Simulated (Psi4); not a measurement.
C₂H₆, charge -1, doublet, at the geometry of the source list (a state made from the parent by changing its charge; the spin is typed, not shown lowest) (a gas-phase anion, which may not be bound at this level); WB97X/def2-SVPD (Psi4 1.11).

Here is a job for Psi4.
```
memory 2 GB

molecule {
-1 2
  C    -0.75270000    0.10480000   -0.01340000
  C     0.75270000   -0.10480000    0.01340000
  H    -1.21990000   -0.55900000   -0.73750000
  H    -0.99280000    1.13000000   -0.28650000
  H    -1.18600000   -0.09780000    0.96360000
  H     0.99280000   -1.13000000    0.28650000
  H     1.21990000    0.55900000    0.73750000
  H     1.18600000    0.09780000   -0.96360000
}

set basis def2-svpd
set reference uks

energy('wb97x')
print_variables()
```

It wrote (shortened):

```
   => Loading Basis Set <=

    Name: DEF2-SVPD
    Role: ORBITAL
    Keyword: BASIS

         ---------------------------------------------------------
                                   SCF
               by Justin Turney, Rob Parrish, Andy Simmonett
                          and Daniel G. A. Smith
                              UKS Reference
         ---------------------------------------------------------

  ==> Geometry <==

    Molecular point group: ci
    Full point group: Ci

    Geometry (in Angstrom), charge = -1, multiplicity = 2:

       Center              X                  Y                   Z               Mass
    ------------   -----------------  -----------------  -----------------  -----------------
         C           -0.752700000000     0.104800000000    -0.013400000000    12.000000000000
         C            0.752700000000    -0.104800000000     0.013400000000    12.000000000000
         H           -1.219900000000    -0.559000000000    -0.737500000000     1.007825032230
         H           -0.992800000000     1.130000000000    -0.286500000000     1.007825032230
         H           -1.186000000000    -0.097800000000     0.963600000000     1.007825032230
         H            0.992800000000    -1.130000000000     0.286500000000     1.007825032230
         H            1.219900000000     0.559000000000     0.737500000000     1.007825032230
         H            1.186000000000     0.097800000000    -0.963600000000     1.007825032230

  Running in ci symmetry.

  Rotational constants: A =      2.69125  B =      0.67671  C =      0.67671 [cm^-1]
  Rotational constants: A =  80681.52367  B =  20287.32784  C =  20287.20061 [MHz]
  Nuclear repulsion =   42.455856474905382

  Charge       = -1
  Multiplicity = 2
  Electrons    = 19
  Nalpha       = 10
  Nbeta        = 9

  ==> Algorithm <==

  SCF Algorithm Type is DF.
  DIIS enabled.
  MOM disabled.
  Fractional occupation disabled.
  Guess Type is SAD.
  Energy threshold   = 1.00e-06
  Density threshold  = 1.00e-06
  Integral threshold = 1.00e-12

  ==> Primary Basis <==

  Basis Set: DEF2-SVPD
    Blend: DEF2-SVPD
    Number of shells: 40
    Number of basis functions: 88
    Number of Cartesian functions: 92
    Spherical Harmonics?: true
    Max angular momentum: 2

  ==> DFT Potential <==

   => LibXC <=

    Version 7.1.2
    S. Lehtola, C. Steigemann, M. J. T. Oliveira, and M. A. L. Marques,  SoftwareX 7, 1–5 (2018) (10.1016/j.softx.2017.11.002)

   => Composite Functional: WB97X <=

    wB97X Hyb-GGA Exchange-Correlation Functional

    J.-D. Chai and M. Head-Gordon,  J. Chem. Phys. 128, 084106 (2008) (10.1063/1.2834918)

    Deriv               =              1
    GGA                 =           TRUE
    Meta                =          FALSE

    Exchange Hybrid     =           TRUE
    MP2 Hybrid          =          FALSE

   => Exchange-Correlation Functionals <=

    1.0000   wB97X range-separated functional

   => Exact (HF) Exchange <=

    0.8423            HF,LR [omega = 0.3000]
    0.1577               HF

   => LibXC Density Thresholds  <==

    XC_HYB_GGA_XC_WB97X:  1.00E-14

   => Molecular Quadrature <=

    Radial Scheme          =       TREUTLER
    Pruning Scheme         =           NONE
    Nuclear Scheme         =       TREUTLER

    Blocking Scheme        =         OCTREE
    BS radius alpha        =              1
    Pruning alpha          =              1
    Radial Points          =             75
    Spherical Points       =            302
    Total Points           =         173738
    Total Blocks           =           1356
    Max Points             =            256
    Max Functions          =             88
    Weights Tolerance      =       1.00E-15

   => Loading Basis Set <=

    Name: (DEF2-SVPD AUX)
    Role: JKFIT
    Keyword: DF_BASIS_SCF

  ==> Integral Setup <==

  SCF_SUBTYPE=INCORE selected. In-core MEM_DF algorithm will be used.
  Using in-core AOs.

  ==> MemDFJK: Density-Fitted J/K Matrices <==

[...]
  Reciprocal condition number of the overlap matrix is 6.2580837297E-05.
    Using symmetric orthogonalization.

  ==> Pre-Iterations <==

  SCF Guess: Superposition of Atomic Densities via on-the-fly atomic UHF (no occupation information).

   -------------------------
    Irrep   Nso     Nmo
   -------------------------
     Ag        44      44
     Au        44      44
   -------------------------
    Total      88      88
   -------------------------

  ==> Iterations <==

                           Total Energy        Delta E     RMS |[F,P]|

   @DF-UKS iter SAD:   -79.22226237735489   -7.92223e+01   0.00000e+00
   @DF-UKS iter   1:   -79.43625898821928   -2.13997e-01   9.39900e-03 DIIS/ADIIS
   @DF-UKS iter   2:   -79.53369503967230   -9.74361e-02   7.57488e-03 DIIS/ADIIS
   @DF-UKS iter   3:   -79.65125263963138   -1.17558e-01   4.50428e-04 DIIS/ADIIS
   @DF-UKS iter   4:   -79.65291045603992   -1.65782e-03   1.41497e-04 DIIS/ADIIS
   @DF-UKS iter   5:   -79.65312915955883   -2.18704e-04   4.83532e-05 DIIS
   @DF-UKS iter   6:   -79.65316590451580   -3.67450e-05   1.36348e-05 DIIS
   @DF-UKS iter   7:   -79.65316918668265   -3.28217e-06   3.52520e-06 DIIS
   @DF-UKS iter   8:   -79.65316943280310   -2.46120e-07   5.81510e-07 DIIS
  Energy and wave function converged.

  ==> Post-Iterations <==

   Electrons on quadrature grid:
      Nalpha   =   10.0000049574 ; deviation = 4.957e-06
      Nbeta    =    9.0000002622 ; deviation = 2.622e-07
      Ntotal   =   19.0000052196 ; deviation = 5.220e-06

   @Spin Contamination Metric:   6.782289223E-04
   @S^2 Expected:                7.500000000E-01
   @S^2 Observed:                7.506782289E-01
   @S   Expected:                5.000000000E-01
   @S   Observed:                5.000000000E-01

    Orbital Energies [Eh]
    ---------------------

    Alpha Occupied:

[...]
       6Ag     0.090610

    Alpha Virtual:

[...]
    Beta Occupied:

[...]
    Beta Virtual:

[...]
      44Au     3.451945

    Final Occupation by Irrep:
             Ag    Au
    DOCC [     5,    4 ]
    SOCC [     1,    0 ]
    NA   [     6,    4 ]
    NB   [     5,    4 ]

  @DF-UKS Final Energy:   -79.65316943280310

   => Energetics <=

    Nuclear Repulsion Energy =             42.4558564749053815
    One-Electron Energy =                -192.7426697282433565
    Two-Electron Energy =                  79.3894195103612503
    DFT Exchange-Correlation Energy =      -8.7557756898263701
    Empirical Dispersion Energy =           0.0000000000000000
    VV10 Nonlocal Energy =                  0.0000000000000000
    Total Energy =                        -79.6531694328030966

  UHF NO Occupations:
  HONO-2 :    4 Au 1.9999334
  HONO-1 :    5 Ag 1.9998946
  HONO-0 :    6 Ag 1.0000000
  LUNO+0 :    7 Ag 0.0001054
  LUNO+1 :    5 Au 0.0000666
  LUNO+2 :    6 Au 0.0000540
  LUNO+3 :    7 Au 0.0000540

Computation Completed

Properties will be evaluated at   0.000000,   0.000000,   0.000000 [a0]

Properties computed using the SCF density matrix

 Multipole Moments:

 ------------------------------------------------------------------------------------
     Multipole            Electronic (a.u.)      Nuclear  (a.u.)        Total (a.u.)
 ------------------------------------------------------------------------------------

 L = 1.  Multiply by 2.5417464519 to convert [e a0] to [Debye]
 Dipole X            :          0.0000000           -0.0000000           -0.0000000
 Dipole Y            :          0.0000000            0.0000000            0.0000000
 Dipole Z            :          0.0000000            0.0000000            0.0000000
 Magnitude           :                                                    0.0000000

 ------------------------------------------------------------------------------------

  Variable Map:
  ----------------------------------------------------------------------------
[...]
  Array Variable Map:
  ----------------------------------------------------------------------------
[...]
[...]
```
